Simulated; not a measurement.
We consider rock-salt CaTe, described by PBEsol (plane waves, PAW).

Run with plane-wave cutoff 520 eV, 10×10×10 k mesh, Fermi–Dirac smearing 0.01 eV, scalar-relativistic PAW data made under PBE.

Pressure at four volumes; x = ln(V/31.141 Å³). One pressure is withheld.

```
V (Å³/atom)        x  P (GPa)
-----------  -------  -------
29.272       -0.0619     2.85
31.141        0.0000     0.00
32.386        0.0392    -1.47
33.009        0.0583        ?
```

Problem. Pass a parabola P(x) through the three rows shown, estimate the bulk modulus and its pressure derivative near zero pressure, and predict the withheld pressure.

Solution. Slopes between the rows: (0.00 − (2.85))/(0.0000 − (-0.0619)) = -46.04 and (-1.47 − (0.00))/(0.0392 − (0.0000)) = -37.50 GPa. Their difference over the span 0.1011 is c = 8.54/0.1011 = 84.5 GPa, so P(x) = 2.85 + (-46.04)(x − (-0.0619)) + 84.5 (x − (-0.0619))(x − (0.0000)). At the middle row B = −dP/dx = −[-46.04 + 84.5 × 0.0619] = 40.8 GPa, and B′ = dB/dP = 2c/B = 4.1. At x = 0.0583 the parabola gives -2.09 GPa; the run gives -2.10 GPa. The Birch–Murnaghan fit to the energies at all volumes has B0 = 40.6 GPa and B′ = 4.1.

Measured, for comparison: bulk modulus 41.8 GPa (temperature not stated, no zero-point or thermal correction; as tabulated in Roshan et al. (2021), arXiv:2110.13857). Computed (rounded) less measured: bulk modulus -3 %.

Spin–orbit coupling is not included.

The program is a first-principles code.
